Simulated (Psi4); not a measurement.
**NO2 (nitrogen dioxide): USVWN5/cc-pVTZ**

Aim: the energy change on altering one bond length of NO2 (nitrogen dioxide) at USVWN5/cc-pVTZ, from 2 runs. 

Program for the calculation: Psi4 1.11.

2 further runs of the same task are left out: 2 set aside as unsound or not needed.

**The experiment to reproduce.**

From NIST CCCBDB, for the gas: dipole moment 0.32 D.

The runs below are set against these values where they give the same quantity.

## Step 1: The molecule

NO2: 3 atoms, total charge 0, spin state doublet. As SMILES, `[O]N=O`. Geometry: relaxed at PBE0-D4/def2-TZVP.

Bond lengths: O1–N2 1.183 Å, N2–O3 1.183 Å. Angles: O1–N2–O3 134.8°.

## Step 2: Energy and forces at USVWN5/cc-pVTZ

File job.inp:

```
memory 2200 MB

molecule molecule1 {
  0 2
  O      0.209760    -1.082190     0.000620
  N     -0.265470    -0.009110    -0.145890
  O      0.055690     1.091300     0.145270
  symmetry c1
  no_reorient
  no_com
}

set globals {
  basis                cc-pVTZ
  reference            uks
  puream               true
  e_convergence        1e-09
  d_convergence        1e-08
  scf_type             pk
  dft_radial_points    99
  dft_spherical_points 590
  maxiter              100
}

result = gradient("scf", dft_functional={"name": "SVWN5", "x_functionals": {"LDA_X": {}}, "c_functionals": {"LDA_C_VWN": {}}})
```

The run is started by

```console
$ psi4 job.inp job.out -n 1
```

job.out:

```text
[...]
  Running in c1 symmetry.
[...]
  Nuclear repulsion =   65.620562169471697
[...]
  Multiplicity = 2
[...]
  Nalpha       = 12
  Nbeta        = 11
[...]
    Number of basis functions: 90
[...]
   @UKS iter   1:  -203.60662684884255   -1.51701e-02   5.72017e-03 DIIS/ADIIS
[...]
   @UKS iter  11:  -203.69002344682704   -2.55795e-12   4.62356e-09 DIIS
[...]
   @S^2 Observed:                7.509581356E-01
[...]
    Orbital Energies [Eh]
    ---------------------
    Alpha Occupied:
       1A    -18.716762     2A    -18.716742     3A    -14.092549
       4A     -1.198073     5A     -1.058847     6A     -0.600138
       7A     -0.533779     8A     -0.525438     9A     -0.519710
      10A     -0.351296    11A     -0.334803    12A     -0.228207
    Alpha Virtual:
      13A     -0.127528    14A      0.150346    15A      0.259346
      16A      0.334611    17A      0.353804    18A      0.359528
      19A      0.419728    20A      0.486283    21A      0.518159
      22A      0.535559    23A      0.567063    24A      0.598111
      25A      0.604049    26A      0.848520    27A      0.850009
[...]
  @UKS Final Energy:  -203.69002344682704
   => Energetics <=
    Nuclear Repulsion Energy =             65.6205621694716967
    One-Electron Energy =                -409.9699489880638339
    Two-Electron Energy =                 163.0816280806841689
    DFT Exchange-Correlation Energy =     -22.4222647089190552
    Empirical Dispersion Energy =           0.0000000000000000
    VV10 Nonlocal Energy =                  0.0000000000000000
    Total Energy =                       -203.6900234468270412
[...]
 Multipole Moments:
 ------------------------------------------------------------------------------------
     Multipole            Electronic (a.u.)      Nuclear  (a.u.)        Total (a.u.)
 ------------------------------------------------------------------------------------
 L = 1.  Multiply by 2.5417464519 to convert [e a0] to [Debye]
 Dipole X            :         -0.5863592            0.5013632           -0.0849960
 Dipole Y            :         -0.0201400            0.0172154           -0.0029246
 Dipole Z            :         -0.3224040            0.2756921           -0.0467118
 Magnitude           :                                                    0.0970302
[...]
  -Total Gradient:
     Atom            X                  Y                   Z
    ------   -----------------  -----------------  -----------------
       1       -0.006339019190     0.013235169592    -0.002067786691
       2        0.010774680117     0.000364337024     0.005920842557
       3       -0.004434832290    -0.013599478259    -0.003852600482
[...]
```

Wall time 12 s (1 thread of AMD EPYC 9R45 (Zen 5), shared host); peak memory 0.45 GiB.

## Step 3: The distorted shape

File input.inp:

```
memory 2.2 GB

molecule geom {
  0 2
  O      0.21433463    -2.66882808    -0.16387705
  N     -0.68371992    -0.64100077    -0.44074082
  O      0.10523885     2.06225812     0.27452051
  units bohr
  symmetry c1
}

set {
  basis cc-pVTZ
  reference uks
  puream true
  e_convergence 1e-09
  d_convergence 1e-08
  scf_type pk
  dft_radial_points 99
  dft_spherical_points 590
  maxiter 100
}

e, wfn = gradient('scf', dft_functional={"name": "SVWN5", "x_functionals": {"LDA_X": {}}, "c_functionals": {"LDA_C_VWN": {}}}, return_wfn=True)
```

The run is started by

```console
$ psi4 -n 1 input.inp input.out
```

input.out:

```text
[...]
  Running in c1 symmetry.
[...]
  Nuclear repulsion =   57.796282827446461
[...]
  Multiplicity = 2
[...]
  Nalpha       = 12
  Nbeta        = 11
[...]
    Number of basis functions: 90
[...]
   @UKS iter   1:  -203.50529613941592   -3.81218e-01   6.15727e-03 ADIIS/DIIS
[...]
   @UKS iter  15:  -203.62417754954697   -5.82645e-12   7.26429e-09 DIIS
[...]
   @S^2 Observed:                7.544987138E-01
[...]
    Orbital Energies [Eh]
    ---------------------
    Alpha Occupied:
       1A    -18.768299     2A    -18.707501     3A    -14.098088
       4A     -1.169385     5A     -0.917328     6A     -0.638588
       7A     -0.516143     8A     -0.503438     9A     -0.495775
      10A     -0.321107    11A     -0.317756    12A     -0.273956
    Alpha Virtual:
      13A     -0.182896    14A     -0.071826    15A      0.198933
      16A      0.358121    17A      0.363254    18A      0.380849
      19A      0.404083    20A      0.469857    21A      0.505900
      22A      0.529722    23A      0.577647    24A      0.596766
      25A      0.613119    26A      0.841295    27A      0.851199
[...]
  @UKS Final Energy:  -203.62417754954697
   => Energetics <=
    Nuclear Repulsion Energy =             57.7962828274464613
    One-Electron Energy =                -394.6911321382484630
    Two-Electron Energy =                 155.4684686835889806
    DFT Exchange-Correlation Energy =     -22.1977969223339571
    Empirical Dispersion Energy =           0.0000000000000000
    VV10 Nonlocal Energy =                  0.0000000000000000
    Total Energy =                       -203.6241775495469710
[...]
 Multipole Moments:
 ------------------------------------------------------------------------------------
     Multipole            Electronic (a.u.)      Nuclear  (a.u.)        Total (a.u.)
 ------------------------------------------------------------------------------------
 L = 1.  Multiply by 2.5417464519 to convert [e a0] to [Debye]
 Dipole X            :         -0.0597584            0.0025599           -0.0571985
 Dipole Y            :         -0.4731098            0.0008877           -0.4722222
 Dipole Z            :         -0.0000000           -0.0000000           -0.0000000
 Magnitude           :                                                    0.4756737
[...]
  -Total Gradient:
     Atom            X                  Y                   Z
    ------   -----------------  -----------------  -----------------
       1        0.011508101443    -0.056589454121    -0.000000000000
       2       -0.044490427200    -0.057616419706    -0.000000000000
       3        0.032981470462     0.114205569683     0.000000000000
[...]
```

It took 14 s on 1 thread of AMD EPYC 9R45 (Zen 5), shared host; peak memory 0.45 GiB.

## Step 4: Outcome

At USVWN5/cc-pVTZ:

| quantity | value |
| --- | --- |
| first shape: total energy | -203.69002 Eh |
| first shape: dipole moment | 0.25 D |
| first shape: HOMO energy (highest over α and β) | -6.21 eV |
| first shape: LUMO energy (lowest over α and β) | -5.03 eV |
| first shape: ⟨S²⟩ | 0.751 |
| first shape: largest force on an atom | 0.762 eV/Å |
| distorted shape: total energy | -203.62418 Eh |
| distorted shape: dipole moment | 1.21 D |
| distorted shape: HOMO energy (highest over α and β) | -7.45 eV |
| distorted shape: LUMO energy (lowest over α and β) | -6.17 eV |
| distorted shape: ⟨S²⟩ | 0.754 |
| distorted shape: largest force on an atom | 6.113 eV/Å |
| energy change with the N2–O3 bond stretched from 1.183 to 1.538 Å | 1.792 eV |

**Reading.** With the N2–O3 bond stretched from 1.183 to 1.538 Å the energy rises by 1.79 eV (41 kcal/mol). The first shape isn't relaxed at this level, so the change isn't measured from a minimum. The largest force (first shape) is 0.76 eV/Å: the shape isn't a stationary point for this species at this level. The measured dipole moment is 0.32 D (NIST CCCBDB); the computed value is 0.07 D (23 %) too low.
